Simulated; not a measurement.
**SiH4 (singlet): one geometry, many settings at scale of all distances = 1.102**

What do other methods and options give for SiH4 (singlet) at this geometry, and how long do they take?

The runs use an electronic-structure code, Gaussian basis; the settings change from run to run.

17 further runs of the same task are left out: 1 for a known fault of the program, 12 that didn't finish, 4 set aside as unsound or not needed.

## (1) The system

The geometry derives from a PBE0/def2-TZVP stationary point (not a proven minimum). All distances are scaled together.

5 atoms, charge 0, spin multiplicity 1.

Atoms are counted from 1 here; the program's logs count them from 0.

Bond lengths: Si1–H2 1.636 Å, Si1–H3 1.636 Å, Si1–H4 1.636 Å, Si1–H5 1.636 Å. Angles: H2–Si1–H3 109.5°, H2–Si1–H4 109.5°, H2–Si1–H5 109.5°, H3–Si1–H4 109.5°, H3–Si1–H5 109.5°, H4–Si1–H5 109.5°.

## (2) CASCI(2,4)/cc-pVDZ

in.yaml reads:

```yaml
crystal:
  periodic: [false, false, false]
  atoms:
    - {symbol: Si, position_ang: [0.000000, 0.000000, 0.000000]}
    - {symbol: H, position_ang: [0.943147, 0.946337, 0.944227]}
    - {symbol: H, position_ang: [-0.947225, -0.941575, 0.944905]}
    - {symbol: H, position_ang: [-0.941913, 0.942799, -0.948986]}
    - {symbol: H, position_ang: [0.945991, -0.947561, -0.940146]}
basis:
  gaussian: {orbitals: cc-pVDZ}
correlation: {active_space: {window: {electrons: 2, orbitals: 4}, fixed_orbitals: true}}
accuracy: high
```

Started as:

```bash
$ dft run in.yaml --threads 1 --pin off --events-out ev --progress --plain --max-ram 2393MiB
```

What it wrote:

```text
Functional definition: HF
  name "HF"
  cite "Fock, Z. Phys. 61, 126 (1930) doi:10.1007/BF01340294"
  parent pbe
  exchange = exact_x
  correlation = 0
849 factors; integrals over basis functions are off by at most 3.6e-9 eV
mean field evaluation 1: about -7923.8756 eV, gradient 9.0e0 eV
mean field evaluation 2: about -7923.8808 eV, gradient 9.0e0 eV
mean field evaluation 4: about -7924.3869 eV, gradient 3.5e-1 eV
mean field evaluation 8: about -7924.3867 eV, gradient 7.7e-5 eV
mean field -7924.38667627 eV, -291.2158390106 hartree, gradient 5.5e-9 eV, S^2 0.000000; 0 other end points of the search recorded, 0 dependent functions left out
reference -7924.38667627 eV, -291.2158390106 hartree; 9, 9 occupied and 29, 29 virtual orbitals, 849 factors
state -7924.43909794 eV, -291.2177654716 hartree
WARN: the results are in doubt because the space or a class takes a part of the degenerate orbitals at -12.6307 eV
Total energy: -7924.43909794 eV, -291.2177654716 hartree
In doubt: the space or a class takes a part of the degenerate orbitals at -12.6307 eV
```

It took 0.4 s on 1 thread of Intel Xeon Platinum 8488C, shared host.

From the report: 6 determinants; active occupations 2.00, 0.00, 0.00, 0.00. The program marks this result as in doubt; its last lines say why.

## (3) FCI/STO-3G

Edit in.yaml of step 2 so:

```diff
@@ -9,4 +9,3 @@
 basis:
-  gaussian: {orbitals: cc-pVDZ}
-correlation: {active_space: {window: {electrons: 2, orbitals: 4}, fixed_orbitals: true}}
-accuracy: high
+  gaussian: {orbitals: STO-3G}
+correlation: {method: fci, electrons: outside_noble_gas}
```

Same command.

What it wrote:

```text
Functional definition: HF
  name "HF"
  cite "Fock, Z. Phys. 61, 126 (1930) doi:10.1007/BF01340294"
  parent pbe
  exchange = exact_x
  correlation = 0
204 factors; integrals over basis functions are off by at most 2.5e-8 eV
mean field evaluation 1: about -7832.1014 eV, gradient 8.8e0 eV
mean field evaluation 2: about -7832.0859 eV, gradient 8.8e0 eV
mean field evaluation 4: about -7832.4723 eV, gradient 4.5e-1 eV
mean field evaluation 8: about -7832.4731 eV, gradient 1.2e-5 eV
mean field -7832.47314475 eV, -287.8380790285 hartree, gradient 1.8e-6 eV, S^2 0.000000; 0 other end points of the search recorded, 0 dependent functions left out
5 core orbitals not correlated: weight in the atoms' cores, before any rotation towards them, 1.000 or more for the frozen orbitals, at most 0.000 for the correlated occupied ones
reference -7832.47314475 eV, -287.8380790285 hartree; 4, 4 occupied and 4, 4 virtual orbitals, 204 factors
state -7834.96940132 eV, -287.9298147655 hartree
Total energy: -7834.96940132 eV, -287.9298147655 hartree
```

It took 0.34 s on 1 thread of Intel Xeon Platinum 8488C, shared host.

From the report: 1,284 determinants, symmetry A1.

## (4) HF/cc-pVDZ

Edit in.yaml of step 3 so:

```diff
@@ -9,3 +9,5 @@
 basis:
-  gaussian: {orbitals: STO-3G}
-correlation: {method: fci, electrons: outside_noble_gas}
+  gaussian: {orbitals: cc-pVDZ}
+magnetization: {spin_polarized: true, initial_magnetization: 0}
+hamiltonian: {xc: hf}
+output: {forces: true, orbitals: {seedname: orbitals}}
```

Same command.

What it wrote (excerpt; [...] marks lines left out):

```text
Functional definition: HF
  name "HF"
  cite "Fock, Z. Phys. 61, 126 (1930) doi:10.1007/BF01340294"
  parent pbe
[...]
361 factors; integrals over basis functions are off by at most 6.5e-4 eV
[...]
mean field -7924.38666161 eV, -291.2158384720 hartree, gradient 2.0e-5 eV, S^2 0.000000; 0 other end points of the search recorded, 0 dependent functions left out
[...]
reference -7924.38666161 eV, -291.2158384720 hartree; 9, 9 occupied and 29, 29 virtual orbitals, 361 factors
Total energy: -7924.38666161 eV, -291.2158384720 hartree
Atom 0 at     0.000000     0.000000     0.000000 Å, force     0.000000    -0.000000    -0.000001 eV/Å
Atom 1 at     0.943147     0.946337     0.944227 Å, force    -1.281975    -1.286311    -1.283443 eV/Å
Atom 2 at    -0.947225    -0.941575     0.944905 Å, force     1.287518     1.279839    -1.284365 eV/Å
Atom 3 at    -0.941913     0.942799    -0.948986 Å, force     1.280299    -1.281503     1.289912 eV/Å
Atom 4 at     0.945991    -0.947561    -0.940146 Å, force    -1.285842     1.287976     1.277896 eV/Å
Dipole moment:    -0.000000     0.000000     0.000000 e Å
```

It took 0.29 s on 1 thread of Intel Xeon Platinum 8488C, shared host.

From the report: ⟨S²⟩ of the determinant 0.000 (pure singlet: 0.00).

## (5) MRCISD+Q(relaxed)(8,6)/def2-mTZVP

Edit in.yaml of step 4 so:

```diff
@@ -9,5 +9,3 @@
 basis:
-  gaussian: {orbitals: cc-pVDZ}
-magnetization: {spin_polarized: true, initial_magnetization: 0}
-hamiltonian: {xc: hf}
-output: {forces: true, orbitals: {seedname: orbitals}}
+  gaussian: {orbitals: def2-mTZVP}
+correlation: {method: fic_mrcisd_q_relaxed, electrons: valence, active_space: {window: {electrons: 8, orbitals: 6}}}
```

Same command.

What it wrote (excerpt; [...] marks lines left out):

```text
Functional definition: HF
  name "HF"
  cite "Fock, Z. Phys. 61, 126 (1930) doi:10.1007/BF01340294"
  parent pbe
[...]
329 factors; integrals over basis functions are off by at most 4.6e-4 eV
[...]
mean field -7924.21861195 eV, -291.2096627607 hartree, gradient 1.1e-6 eV, S^2 0.000000; 0 other end points of the search recorded, 0 dependent functions left out
reference -7924.21861195 eV, -291.2096627607 hartree; 9, 9 occupied and 25, 25 virtual orbitals, 329 factors
state -7925.17371421 eV, -291.2447621216 hartree
contracted CI cycle   1: correlation 0.00000000 eV, 0.0000000000 hartree, residual 1.06e1 eV
contracted CI cycle   2: correlation -1.98466658 eV, -0.0729351517 hartree, residual 2.95e0 eV
contracted CI cycle   3: correlation -2.13569039 eV, -0.0784851742 hartree, residual 1.09e0 eV
contracted CI cycle   4: correlation -2.15552635 eV, -0.0792141323 hartree, residual 4.01e-1 eV
contracted CI cycle   5: correlation -2.15818508 eV, -0.0793118388 hartree, residual 1.36e-1 eV
contracted CI cycle   6: correlation -2.15844353 eV, -0.0793213366 hartree, residual 4.97e-2 eV
contracted CI cycle   7: correlation -2.15847938 eV, -0.0793226542 hartree, residual 1.75e-2 eV
contracted CI cycle   8: correlation -2.15848375 eV, -0.0793228147 hartree, residual 5.71e-3 eV
contracted CI cycle   9: correlation -2.15848424 eV, -0.0793228329 hartree, residual 2.19e-3 eV
contracted CI cycle  10: correlation -2.15848433 eV, -0.0793228360 hartree, residual 7.99e-4 eV
state -7925.17371421 eV, -291.2447621216 hartree; corrected -7927.45132382 eV, -291.3284627310 hartree
Total energy: -7927.45132382 eV, -291.3284627310 hartree
```

Run time: 1.3 s. Hardware: 1 thread of Intel Xeon Platinum 8488C, shared host.

From the report: 65 determinants; active occupations 2.00, 2.00, 1.97, 1.97, 0.04, 0.03.

## (6) CCSD on RHF/cc-pVDZ

Edit in.yaml of step 5 so:

```diff
@@ -9,3 +9,7 @@
 basis:
-  gaussian: {orbitals: def2-mTZVP}
-correlation: {method: fic_mrcisd_q_relaxed, electrons: valence, active_space: {window: {electrons: 8, orbitals: 6}}}
+  gaussian: {orbitals: cc-pVDZ}
+magnetization: {spin_polarized: false}
+hamiltonian: {pseudopotentials: {relativity: none}}
+correlation: {method: ccsd, electrons: all}
+accuracy: high
+scf: {omitted_lower_state_checks: [cluster_reference]}
```

Same command.

What it wrote (excerpt; [...] marks lines left out):

```text
Functional definition: HF
  name "HF"
  cite "Fock, Z. Phys. 61, 126 (1930) doi:10.1007/BF01340294"
  parent pbe
[...]
849 factors; integrals over basis functions are off by at most 3.6e-9 eV
[...]
mean field -7924.38667627 eV, -291.2158390106 hartree, gradient 5.5e-9 eV, S^2 0.000000; 0 other end points of the search recorded, 0 dependent functions left out
reference -7924.38667627 eV, -291.2158390106 hartree; 9, 9 occupied and 29, 29 virtual orbitals, 849 factors
second order -3.38665386 eV of doubles, -0.00000000 eV of singles
cycle   1  -4.01269177 eV  change   -6.3e-1 eV  update   6.0e-2
[...]
cycle  17  -4.26809164 eV  change   4.6e-11 eV  update   1.7e-9
Total energy: -7928.65476790 eV, -291.3726884853 hartree
Checks for a lower state left out: cluster_reference
```

Wall time 0.95 s (1 thread of Intel Xeon Platinum 8488C, shared host).

From the report: correlation -4.2681 eV; T1 0.008; largest double amplitude 0.04.

## (7) CCSDT(Q)/cc-pVDZ

Edit in.yaml of step 6 so:

```diff
@@ -11,5 +11,4 @@
 magnetization: {spin_polarized: false}
-hamiltonian: {pseudopotentials: {relativity: none}}
-correlation: {method: ccsd, electrons: all}
-accuracy: high
-scf: {omitted_lower_state_checks: [cluster_reference]}
+hamiltonian: {xc: {name: PBE0}, pseudopotentials: {relativity: scalar}}
+correlation: {method: ccsdt_q, electrons: outside_noble_gas}
+scf: {lower_state_search: off}
```

The command is unchanged.

What it wrote (excerpt; [...] marks lines left out):

```text
Functional definition: PBE0
  name "PBE0"
  cite "Adamo & Barone, J. Chem. Phys. 110, 6158 (1999) doi:10.1063/1.478522"
  cite "Perdew, Burke & Ernzerhof, Phys. Rev. Lett. 77, 3865 (1996) doi:10.1103/PhysRevLett.77.3865"
  parent pbe
[...]
729 factors; integrals over basis functions are off by at most 9.4e-8 eV
[...]
mean field -7952.85377015 eV, -292.2619854152 hartree, gradient 2.0e-6 eV, S^2 0.000000; 0 other end points of the search recorded, 0 dependent functions left out
5 core orbitals not correlated: weight in the atoms' cores, before any rotation towards them, 1.000 or more for the frozen orbitals, at most 0.000 for the correlated occupied ones
reference -7938.91594974 eV, -291.7497799626 hartree; 4, 4 occupied and 29, 29 virtual orbitals, 729 factors
second order -3.34246607 eV of doubles, -0.13841017 eV of singles
cycle   1  -4.04669457 eV  change   -5.7e-1 eV  update   6.1e-2
[...]
cycle  11  -4.37646736 eV  change   -2.8e-7 eV  update   4.2e-7
perturbative correction -0.00279639 eV, -0.0001027653 hartree
Total energy: -7943.29521349 eV, -291.9107149369 hartree
Relativity: scalar
Checks for a lower state left out: stability, starts, cluster_reference, orbital_swaps, neighbouring_geometries, increment
```

Run time: 2 s. Hardware: 1 thread of Intel Xeon Platinum 8488C, shared host.

From the report: correlation -4.3793 eV; T1 0.015; largest double amplitude 0.04. The orbitals are Kohn-Sham ones, so correlation energy and T1 don't compare with those on Hartree-Fock orbitals.

## (8) CCSDT(Q)/6-31G

Edit in.yaml of step 7 so:

```diff
@@ -9,6 +9,6 @@
 basis:
-  gaussian: {orbitals: cc-pVDZ}
+  gaussian: {orbitals: 6-31G}
 magnetization: {spin_polarized: false}
-hamiltonian: {xc: {name: PBE0}, pseudopotentials: {relativity: scalar}}
+hamiltonian: {xc: {name: PBE0}}
 correlation: {method: ccsdt_q, electrons: outside_noble_gas}
-scf: {lower_state_search: off}
+accuracy: high
```

Launched as before.

What it wrote (excerpt; [...] marks lines left out):

```text
Functional definition: PBE0
  name "PBE0"
  cite "Adamo & Barone, J. Chem. Phys. 110, 6158 (1999) doi:10.1063/1.478522"
  cite "Perdew, Burke & Ernzerhof, Phys. Rev. Lett. 77, 3865 (1996) doi:10.1103/PhysRevLett.77.3865"
  parent pbe
[...]
474 factors; integrals over basis functions are off by at most 2.7e-9 eV
[...]
mean field -7936.86660990 eV, -291.6744681124 hartree, gradient 2.3e-8 eV, S^2 0.000000; 0 other end points of the search recorded, 0 dependent functions left out
5 core orbitals not correlated: weight in the atoms' cores, before any rotation towards them, 1.000 or more for the frozen orbitals, at most 0.000 for the correlated occupied ones
reference -7922.43775870 eV, -291.1442176111 hartree; 4, 4 occupied and 12, 12 virtual orbitals, 474 factors
second order -1.89591502 eV of doubles, -0.10977203 eV of singles
cycle   1  -2.46329054 eV  change   -4.7e-1 eV  update   6.1e-2
[...]
cycle  20  -2.75240288 eV  change  -5.2e-10 eV  update  2.4e-10
perturbative correction -0.00127636 eV, -0.0000469055 hartree
Total energy: -7925.19143794 eV, -291.2454134568 hartree
```

It took 1.7 s on 1 thread of Intel Xeon Platinum 8488C, shared host.

From the report: correlation -2.7537 eV; T1 0.013; largest double amplitude 0.05. The orbitals are Kohn-Sham ones, so correlation energy and T1 don't compare with those on Hartree-Fock orbitals.

## (9) CISD/6-31G*

Edit in.yaml of step 8 so:

```diff
@@ -9,6 +9,5 @@
 basis:
-  gaussian: {orbitals: 6-31G}
-magnetization: {spin_polarized: false}
-hamiltonian: {xc: {name: PBE0}}
-correlation: {method: ccsdt_q, electrons: outside_noble_gas}
-accuracy: high
+  gaussian: {orbitals: "6-31G*"}
+hamiltonian: {pseudopotentials: {relativity: scalar}}
+correlation: {active_space: {ras: {orbitals: [9, 0, 18], electrons: 18, max_holes: 2, max_particles: 2}, fixed_orbitals: true}}
+output: {forces: true}
```

Launched as before.

What it wrote (excerpt; [...] marks lines left out):

```text
Functional definition: HF
  name "HF"
  cite "Fock, Z. Phys. 61, 126 (1930) doi:10.1007/BF01340294"
  parent pbe
[...]
293 factors; integrals over basis functions are off by at most 7.5e-4 eV
[...]
mean field -7938.56074076 eV, -291.7367262732 hartree, gradient 2.5e-6 eV, S^2 0.000000; 0 other end points of the search recorded, 0 dependent functions left out
reference -7938.56074076 eV, -291.7367262732 hartree; 9, 9 occupied and 18, 18 virtual orbitals, 293 factors
state -7941.79251305 eV, -291.8554917143 hartree
[...]
Total energy: -7941.79251305 eV, -291.8554917143 hartree
Relativity: scalar
Atom 0 at     0.000000     0.000000     0.000000 Å, force     0.000000    -0.000000    -0.000001 eV/Å
Atom 1 at     0.943147     0.946337     0.944227 Å, force    -1.206448    -1.210529    -1.207830 eV/Å
Atom 2 at    -0.947225    -0.941575     0.944905 Å, force     1.211664     1.204438    -1.208697 eV/Å
Atom 3 at    -0.941913     0.942799    -0.948986 Å, force     1.204870    -1.206004     1.213918 eV/Å
Atom 4 at     0.945991    -0.947561    -0.940146 Å, force    -1.210087     1.212095     1.202610 eV/Å
Dipole moment:    -0.000000     0.000000     0.000000 e Å
```

Run time: 1.5 s. Hardware: 1 thread of Intel Xeon Platinum 8488C, shared host.

From the report: 10,437 determinants.

## (10) BCCD(T) on RHF/cc-pVDZ

Edit in.yaml of step 9 so:

```diff
@@ -9,5 +9,4 @@
 basis:
-  gaussian: {orbitals: "6-31G*"}
-hamiltonian: {pseudopotentials: {relativity: scalar}}
-correlation: {active_space: {ras: {orbitals: [9, 0, 18], electrons: 18, max_holes: 2, max_particles: 2}, fixed_orbitals: true}}
-output: {forces: true}
+  gaussian: {orbitals: cc-pVDZ}
+magnetization: {spin_polarized: false}
+correlation: {method: bccd_t, electrons: valence}
```

Launched as before.

What it wrote (excerpt; [...] marks lines left out):

```text
Functional definition: HF
  name "HF"
  cite "Fock, Z. Phys. 61, 126 (1930) doi:10.1007/BF01340294"
  parent pbe
[...]
361 factors; integrals over basis functions are off by at most 6.5e-4 eV
[...]
mean field -7924.38666161 eV, -291.2158384720 hartree, gradient 9.3e-7 eV, S^2 0.000000; 0 other end points of the search recorded, 0 dependent functions left out
5 core orbitals not correlated: weight in the atoms' cores, before any rotation towards them, 1.000 or more for the frozen orbitals, at most 0.000 for the correlated occupied ones
reference -7924.38666161 eV, -291.2158384720 hartree; 4, 4 occupied and 29, 29 virtual orbitals, 361 factors
second order -3.20081971 eV of doubles, -0.00000000 eV of singles
cycle   1  -3.84365937 eV  change   -6.4e-1 eV  update   6.1e-2
[...]
cycle   8  -4.08991322 eV  change   -8.8e-6 eV  update   6.2e-6
perturbative correction -0.08360726 eV, -0.0030725101 hartree
Total energy: -7928.56018209 eV, -291.3692125208 hartree
```

Wall time 0.44 s (1 thread of Intel Xeon Platinum 8488C, shared host).

From the report: correlation -4.1735 eV; largest double amplitude 0.04.

## (11) All runs side by side

Where basis and cores are those of an earlier RCCSDT(Q)/cc-pVDZ run (-7928.5827 eV), and the state is the same kind, the miss against it is given. † marks a result that the program doubts.

```tsv
level	correlated	functions	energy (eV)	from RCCSDT(Q) (meV)	time
CASCI(2,4)/cc-pVDZ †		38	-7924.4391	4143.6	0.4 s
FCI/STO-3G	outside noble gas	13	-7834.9694		0.34 s
HF/cc-pVDZ		38	-7924.3867	4196.0	0.29 s
MRCISD+Q(relaxed)(8,6)/def2-mTZVP	valence	34	-7927.4513		1.3 s
CCSD on RHF/cc-pVDZ	all	38	-7928.6548		0.95 s
CCSDT(Q)/cc-pVDZ (on PBE0 orbitals, relativity set)	outside noble gas	38	-7943.2952		2 s
CCSDT(Q)/6-31G (on PBE0 orbitals)	outside noble gas	21	-7925.1914		1.7 s
CISD/6-31G* (relativity set)	all	27	-7941.7925		1.5 s
BCCD(T) on RHF/cc-pVDZ	valence	38	-7928.5602	22.5	0.44 s
```

## (12) Results

```
quantity                                                     value
    runs                                                         9
quickest                                        HF/cc-pVDZ, 0.29 s
 slowest  CCSDT(Q)/cc-pVDZ (on PBE0 orbitals, relativity set), 2 s
```

In words: Total energies in different bases, with other cores or another treatment of relativity can't be set against each other. CCSDT(Q)/cc-pVDZ (on PBE0 orbitals, relativity set) took 7 times as long as HF/cc-pVDZ; the jobs differ in more than the method. Hartree-Fock, CASSCF and CASCI lack dynamic correlation by design.
